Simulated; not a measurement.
SrTe: computed property card

SrTe:
```
CELL_PARAMETERS angstrom
      0.00000     3.26299     3.26299
      3.26299     0.00000     3.26299
      3.26299     3.26299     0.00000
ATOMIC_POSITIONS crystal
  Sr 0.00000 0.00000 0.00000
  Te 0.50000 0.50000 0.50000
```

Space group Fm-3m (No. 225), rock salt; conventional cell a = b = c = 6.5260 Å, α = β = γ = 90.00°.

Method: LDA (plane waves, PAW). Geometry: relaxed at this level of theory. Other levels are named where they apply.

Cell and energy:

- Volume per atom = 34.74 Å³
- Density = 5.14 g/cm³
- Formation energy from the elements (no fitted shifts) = -172 kJ/mol-atom

Electronic structure:

* **Band gap**: 1.44 eV (indirect)
* **Valence-band maximum**: at Γ
* **Conduction-band minimum**: at X (3 equivalent valleys)
* **Smallest direct gap on the standard path**: 2.22 eV
* **Electron effective mass**: 0.23, 0.23, 1.3 mₑ (principal values)
* **Hole effective mass, band 1 of 3 at the edge**: 0.81 along [100], 0.81 along [110], 0.54 along [111] (mₑ)
* **Hole effective mass, band 2 of 3 at the edge**: 0.81 along [100], 0.46 along [110], 0.54 along [111] (mₑ)
* **Hole effective mass, band 3 of 3 at the edge**: 0.14 along [100], 0.16 along [110], 0.17 along [111] (mₑ)

Mechanics:

- Bulk modulus (Birch–Murnaghan fit): 39.3 GPa
- Pressure derivative B′: 4.3
- Elastic constants (relaxed ions, GPa): C11 = 96.6, C12 = 10.7, C44 = 15.5
- Mechanical stability: stable (all eigenvalues of C positive)
- Hill bulk and shear moduli: 39.3 and 23.7 GPa
- Young's modulus: 59.2 GPa
- Poisson's ratio: 0.25
- Debye temperature from the elastic constants: 217 K

Phonons:

* **Highest zone-centre frequency (without LO–TO term)**: 125 cm^-1
* **Zone-centre stability**: no imaginary mode at Γ

Measured values beside these (the calculation is for a static lattice, so differences also hold thermal and zero-point effects unless the basis says static lattice):

| quantity | measured | LDA | basis and source |
|---|---|---|---|
| a (Å) | 6.659 | 6.526 | temperature not stated; as given in S. C. Rakesh Roshan, N. Yedukondalu, Rajmohan Muthaiah et al., ACS Applied Energy Materials (2021), arXiv:2110.13857 |
| B₀ (GPa) | 39.5 | 39.3 | temperature not stated; as given in S. C. Rakesh Roshan, N. Yedukondalu, Rajmohan Muthaiah et al., ACS Applied Energy Materials (2021), arXiv:2110.13857 |

The LDA relaxation kept the symmetry of its start. The references are the lowest solids computed at this level, not always the standard phases. Spin–orbit coupling is left out wherever it is not named.

Potentials: the later of the program's two PAW sets.
